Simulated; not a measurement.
Mg₂Si (fluorite or antifluorite type): measured values beside static-lattice DFT from the program (plane waves, PAW), each functional on its own relaxed cell.

Basis and source of the measured values:
- B₀: temperature not stated; sources disagree; as given in M. Råsander, M. A. Moram, The Journal of Chemical Physics (2015), arXiv:1505.02379
- gap: indirect, Γ–X; temperature not stated; as given in Byungki Ryu, Sungjin Park, Eun-Ae Choi et al., Journal of the Korean Physical Society (2019), arXiv:1905.06140
- C11, C12, C44: temperature not stated; as given in M. Råsander, M. A. Moram, The Journal of Chemical Physics (2015), arXiv:1505.02379
- ΔH_f: room temperature; 298 K; as given in Amanda Wang, Ryan Kingsbury, Matthew McDermott et al., Scientific Reports (2021), doi:10.1038/s41598-021-94550-5

| quantity | measured | LDA | PBEsol |
|---|---|---|---|
| B₀ (GPa) | 55.0 | 59.0 | (withheld) |
| gap (eV) | 0.77 | 0.11 | (withheld) |
| C11 (GPa) | 121 | 124 | (withheld) |
| C12 (GPa) | 22.0 | 26.6 | (withheld) |
| C44 (GPa) | 46.0 | 49.0 | (withheld) |
| ΔH_f (eV/atom) | -0.27 | -0.17 | (withheld) |

Complete the blanks.


- B₀ (GPa), PBEsol: 56.0
- gap (eV), PBEsol: 0.11
- C11 (GPa), PBEsol: 119
- C12 (GPa), PBEsol: 24.6
- C44 (GPa), PBEsol: 46.3
- ΔH_f (eV/atom), PBEsol: -0.16

Where the basis is not the static lattice, differences also hold thermal and zero-point effects, which the calculations leave out.

All cells were relaxed under the symmetry of their starts (and spin orders); stability against distortions was not tested throughout.

Potentials: the later of the program's two PAW sets.

The program is a plane-wave DFT code.

Formation energies count from the lowest solids of the elements computed at the same level, not from gases.
